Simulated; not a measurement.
**SiNH (singlet): wave-function methods side by side at scale of all distances = 0.887, 6-31G**

Aim: climb from Hartree-Fock through coupled cluster and multireference methods for SiNH (singlet) at one geometry and basis, and see what each rung misses.

The runs use an electronic-structure code, Gaussian basis; 6-31G, core rule «outside noble gas», up to 6 orbitals frozen.

The runs, in order: UHF; CCSD(T) on RHF; BCCD(T) on RHF; CISD; CCSDT(Q) on RHF; CISDTQ; CCSDTQ on RHF; CASSCF and MRCISD+Q, 2 electrons in 2 orbitals; CASSCF and NEVPT2, 2 electrons in 2 orbitals; CASSCF and MRCISD+Q, 10 electrons in 9 orbitals; CASSCF and NEVPT2, 10 electrons in 9 orbitals; Full CI.

17 further runs of the same task are left out: 3 for a known fault of the program, 13 that didn't finish, 1 set aside as unsound or not needed.

## Step 1: The geometry

The geometry derives from a PBE0/def2-TZVP stationary point (not a proven minimum). All distances are scaled together.

3 atoms, charge 0, spin multiplicity 1.

Atoms are counted from 1 here; the program's logs count them from 0.

Bond lengths: Si1–N2 1.371 Å, N2–H3 0.887 Å. Angles: Si1–N2–H3 180.0°.

In the tables R marks a restricted determinant and U an unrestricted one; 'valence' is the active space of 10 electrons in 9 orbitals; 'pair' is the active space of 2 electrons in 2 orbitals; energies count from the table's Hartree-Fock row.

## Step 2: UHF

Input file in.yaml:

```yaml
crystal:
  periodic: [false, false, false]
  atoms:
    - {symbol: Si, position_ang: [0.000000, 0.000000, 1.209540]}
    - {symbol: N, position_ang: [0.000000, 0.000000, -0.161440]}
    - {symbol: H, position_ang: [0.000000, 0.000000, -1.048100]}
basis:
  gaussian: {orbitals: 6-31G}
magnetization: {spin_polarized: true, initial_magnetization: 0}
hamiltonian: {xc: hf}
output: {orbitals: {seedname: orbitals}}
```

Command:

```sh
$ dft run in.yaml --threads 1 --pin off --events-out ev --progress --plain --max-ram 2393MiB
```

The program printed:

```text
Functional definition: HF
  name "HF"
  cite "Fock, Z. Phys. 61, 126 (1930) doi:10.1007/BF01340294"
  parent pbe
  exchange = exact_x
  correlation = 0
307 factors; integrals over basis functions are off by at most 1.9e-4 eV
mean field evaluation 1: about -9351.6654 eV, gradient 2.8e1 eV
mean field evaluation 2: about -9351.6727 eV, gradient 2.8e1 eV
mean field evaluation 4: about -9355.2538 eV, gradient 1.4e0 eV
mean field evaluation 8: about -9355.2707 eV, gradient 2.2e-5 eV
mean field -9355.27072041 eV, -343.7998577448 hartree, gradient 1.4e-5 eV, S^2 0.000000; 0 other end points of the search recorded, 0 dependent functions left out
reference -9355.27072041 eV, -343.7998577448 hartree; 11, 11 occupied and 13, 13 virtual orbitals, 307 factors
Total energy: -9355.27072041 eV, -343.7998577448 hartree
```

Wall time 1.1 s (1 thread of Intel Xeon at 2.50GHz, shared host).

From the report: ⟨S²⟩ of the determinant 0.000 (pure singlet: 0.00).

The unrestricted search falls back on the restricted solution.

## Step 3: CCSD(T) on RHF

in.yaml: that of step 2 with these lines changed.

```diff
@@ -8,4 +8,3 @@
   gaussian: {orbitals: 6-31G}
-magnetization: {spin_polarized: true, initial_magnetization: 0}
-hamiltonian: {xc: hf}
-output: {orbitals: {seedname: orbitals}}
+magnetization: {spin_polarized: false}
+correlation: {method: ccsd_t, electrons: outside_noble_gas}
```

Same command.

The program printed, cut to the lines that bear on the results:

```text
Functional definition: HF
  name "HF"
  cite "Fock, Z. Phys. 61, 126 (1930) doi:10.1007/BF01340294"
  parent pbe
[...]
307 factors; integrals over basis functions are off by at most 1.9e-4 eV
[...]
mean field -9355.27072041 eV, -343.7998577448 hartree, gradient 2.1e-6 eV, S^2 0.000000; 0 other end points of the search recorded, 0 dependent functions left out
6 core orbitals not correlated: weight in the atoms' cores, before any rotation towards them, 1.000 or more for the frozen orbitals, at most 0.000 for the correlated occupied ones
reference -9355.27072041 eV, -343.7998577448 hartree; 5, 5 occupied and 13, 13 virtual orbitals, 307 factors
second order -4.20903722 eV of doubles, -0.00000000 eV of singles
cycle   1  -4.16580783 eV  change    4.3e-2 eV  update   8.9e-2
[...]
cycle   9  -4.41606952 eV  change    6.3e-6 eV  update   2.3e-6
perturbative correction -0.14689329 eV, -0.0053982288 hartree
Total energy: -9359.83368322 eV, -343.9675435350 hartree
```

Run time: 1.1 s. Hardware: 1 thread of Intel Xeon at 2.50GHz, shared host.

From the report: correlation -4.5630 eV; T1 0.021; largest double amplitude 0.07.

## Step 4: BCCD(T) on RHF

in.yaml: that of step 3 with these lines changed.

```diff
@@ -9,2 +9,2 @@
 magnetization: {spin_polarized: false}
-correlation: {method: ccsd_t, electrons: outside_noble_gas}
+correlation: {method: bccd_t, electrons: outside_noble_gas}
```

Same command.

The program printed, cut to the lines that bear on the results:

```text
Functional definition: HF
  name "HF"
  cite "Fock, Z. Phys. 61, 126 (1930) doi:10.1007/BF01340294"
  parent pbe
[...]
307 factors; integrals over basis functions are off by at most 1.9e-4 eV
[...]
mean field -9355.27072041 eV, -343.7998577448 hartree, gradient 2.1e-6 eV, S^2 0.000000; 0 other end points of the search recorded, 0 dependent functions left out
6 core orbitals not correlated: weight in the atoms' cores, before any rotation towards them, 1.000 or more for the frozen orbitals, at most 0.000 for the correlated occupied ones
reference -9355.27072041 eV, -343.7998577448 hartree; 5, 5 occupied and 13, 13 virtual orbitals, 307 factors
second order -4.20903722 eV of doubles, -0.00000000 eV of singles
cycle   1  -4.16174908 eV  change    4.7e-2 eV  update   8.9e-2
[...]
cycle   9  -4.39124966 eV  change    2.8e-6 eV  update   3.2e-6
perturbative correction -0.17341600 eV, -0.0063729205 hartree
Total energy: -9359.83538607 eV, -343.9676061139 hartree
```

Wall time 1.4 s (1 thread of Intel Xeon at 2.50GHz, shared host).

From the report: correlation -4.5647 eV; largest double amplitude 0.07.

## Step 5: CISD

in.yaml: that of step 4 with these lines changed.

```diff
@@ -8,3 +8,2 @@
   gaussian: {orbitals: 6-31G}
-magnetization: {spin_polarized: false}
-correlation: {method: bccd_t, electrons: outside_noble_gas}
+correlation: {active_space: {ras: {orbitals: [5, 0, 13], electrons: 10, max_holes: 2, max_particles: 2}, fixed_orbitals: true}}
```

The command is unchanged.

The program printed:

```text
Functional definition: HF
  name "HF"
  cite "Fock, Z. Phys. 61, 126 (1930) doi:10.1007/BF01340294"
  parent pbe
  exchange = exact_x
  correlation = 0
307 factors; integrals over basis functions are off by at most 1.9e-4 eV
mean field evaluation 1: about -9351.6654 eV, gradient 4.0e1 eV
mean field evaluation 2: about -9351.6727 eV, gradient 4.0e1 eV
mean field evaluation 4: about -9355.2538 eV, gradient 1.9e0 eV
mean field evaluation 8: about -9355.2707 eV, gradient 1.5e-5 eV
mean field -9355.27072041 eV, -343.7998577448 hartree, gradient 2.1e-6 eV, S^2 0.000000; 0 other end points of the search recorded, 0 dependent functions left out
reference -9355.27072041 eV, -343.7998577448 hartree; 11, 11 occupied and 13, 13 virtual orbitals, 307 factors
state -9359.40716813 eV, -343.9518693947 hartree
Total energy: -9359.40716813 eV, -343.9518693947 hartree
```

It took 1.9 s on 1 thread of Intel Xeon at 2.50GHz, shared host.

From the report: 1,764 determinants.

## Step 6: CCSDT(Q) on RHF

in.yaml: that of step 5 with these lines changed.

```diff
@@ -8,2 +8,3 @@
   gaussian: {orbitals: 6-31G}
-correlation: {active_space: {ras: {orbitals: [5, 0, 13], electrons: 10, max_holes: 2, max_particles: 2}, fixed_orbitals: true}}
+magnetization: {spin_polarized: false}
+correlation: {method: ccsdt_q, electrons: outside_noble_gas}
```

Same command.

The program printed, cut to the lines that bear on the results:

```text
Functional definition: HF
  name "HF"
  cite "Fock, Z. Phys. 61, 126 (1930) doi:10.1007/BF01340294"
  parent pbe
[...]
503 factors; integrals over basis functions are off by at most 5.2e-8 eV
[...]
mean field -9355.27076149 eV, -343.7998592546 hartree, gradient 2.5e-6 eV, S^2 0.000000; 0 other end points of the search recorded, 0 dependent functions left out
6 core orbitals not correlated: weight in the atoms' cores, before any rotation towards them, 1.000 or more for the frozen orbitals, at most 0.000 for the correlated occupied ones
reference -9355.27076149 eV, -343.7998592546 hartree; 5, 5 occupied and 13, 13 virtual orbitals, 503 factors
second order -4.20907019 eV of doubles, -0.00000000 eV of singles
cycle   1  -4.16582548 eV  change    4.3e-2 eV  update   9.9e-2
[...]
cycle  13  -4.57483552 eV  change   -9.6e-8 eV  update   2.7e-7
perturbative correction -0.01795520 eV, -0.0006598415 hartree
Total energy: -9359.86355222 eV, -343.9686412007 hartree
```

Wall time 3.4 s (1 thread of Intel Xeon at 2.50GHz, shared host).

From the report: correlation -4.5928 eV; T1 0.019; largest double amplitude 0.08.

## Step 7: CISDTQ

in.yaml: that of step 6 with these lines changed.

```diff
@@ -8,3 +8,2 @@
   gaussian: {orbitals: 6-31G}
-magnetization: {spin_polarized: false}
-correlation: {method: ccsdt_q, electrons: outside_noble_gas}
+correlation: {active_space: {ras: {orbitals: [5, 0, 13], electrons: 10, max_holes: 4, max_particles: 4}, fixed_orbitals: true}}
```

Launched as before.

The program printed:

```text
Functional definition: HF
  name "HF"
  cite "Fock, Z. Phys. 61, 126 (1930) doi:10.1007/BF01340294"
  parent pbe
  exchange = exact_x
  correlation = 0
307 factors; integrals over basis functions are off by at most 1.9e-4 eV
mean field evaluation 1: about -9351.6654 eV, gradient 4.0e1 eV
mean field evaluation 2: about -9351.6727 eV, gradient 4.0e1 eV
mean field evaluation 4: about -9355.2538 eV, gradient 1.9e0 eV
mean field evaluation 8: about -9355.2707 eV, gradient 1.5e-5 eV
mean field -9355.27072041 eV, -343.7998577448 hartree, gradient 2.1e-6 eV, S^2 0.000000; 0 other end points of the search recorded, 0 dependent functions left out
reference -9355.27072041 eV, -343.7998577448 hartree; 11, 11 occupied and 13, 13 virtual orbitals, 307 factors
state -9359.83540056 eV, -343.9676066462 hartree
Total energy: -9359.83540056 eV, -343.9676066462 hartree
```

Wall time 9 s (1 thread of Intel Xeon at 2.50GHz, shared host).

From the report: 276,306 determinants.

## Step 8: CCSDTQ on RHF

in.yaml: that of step 7 with these lines changed.

```diff
@@ -8,2 +8,3 @@
   gaussian: {orbitals: 6-31G}
-correlation: {active_space: {ras: {orbitals: [5, 0, 13], electrons: 10, max_holes: 4, max_particles: 4}, fixed_orbitals: true}}
+magnetization: {spin_polarized: false}
+correlation: {method: ccsdtq, electrons: outside_noble_gas}
```

Launched as before.

The program printed, cut to the lines that bear on the results:

```text
Functional definition: HF
  name "HF"
  cite "Fock, Z. Phys. 61, 126 (1930) doi:10.1007/BF01340294"
  parent pbe
[...]
503 factors; integrals over basis functions are off by at most 5.2e-8 eV
[...]
mean field -9355.27076149 eV, -343.7998592546 hartree, gradient 2.5e-6 eV, S^2 0.000000; 0 other end points of the search recorded, 0 dependent functions left out
6 core orbitals not correlated: weight in the atoms' cores, before any rotation towards them, 1.000 or more for the frozen orbitals, at most 0.000 for the correlated occupied ones
reference -9355.27076149 eV, -343.7998592546 hartree; 5, 5 occupied and 13, 13 virtual orbitals, 503 factors
second order -4.20907019 eV of doubles, -0.00000000 eV of singles
cycle   1  -4.16582493 eV  change    4.3e-2 eV  update   9.9e-2
[...]
cycle  14  -4.59050151 eV  change    6.9e-7 eV  update   5.3e-7
Total energy: -9359.86126301 eV, -343.9685570737 hartree
```

Run time: 24 s. Hardware: 1 thread of Intel Xeon at 2.50GHz, shared host.

From the report: correlation -4.5905 eV; T1 0.018; largest double amplitude 0.08.

(Continued in part 2 of 2.)
